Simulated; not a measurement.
We consider zinc-blende HgTe, described by PBEsol+SOC (PAW).

Run with plane-wave cutoff 520 eV, 20×20×20 k mesh, Fermi–Dirac smearing 0.05 eV, PAW data made under PBE.

Computed at the level's own relaxed cell.

Q: Give the computed elastic constant C44, Voigt–Reuss–Hill shear modulus (Hill average), elastic constant C11, Voigt–Reuss–Hill bulk modulus and elastic constant C12.

A: 
elastic constant C44: 21.5 GPa
Voigt–Reuss–Hill shear modulus (Hill average): 14.7 GPa
elastic constant C11: 54.0 GPa
Voigt–Reuss–Hill bulk modulus: 42.9 GPa
elastic constant C12: 37.3 GPa

Measured, for comparison: elastic constant C44 21.2 GPa, elastic constant C11 53.6 GPa, elastic constant C12 36.6 GPa (temperature not stated, not corrected to a static lattice; as tabulated in Oses et al. (2018), arXiv:1811.08464). Computed (rounded) less measured: elastic constant C44 +1 %, elastic constant C11 +0.7 %, elastic constant C12 +2 %. A static lattice is as a rule a little smaller and stiffer than an uncorrected measurement, which narrows the difference in the elastic constant C44, elastic constant C12 and would widen misses of the other sign.

Note: the solid has no gap at this level, which affects its response.

Elastic constants are with the ions relaxed.

Cost on a shared machine: roughly 2.9 core-hours.
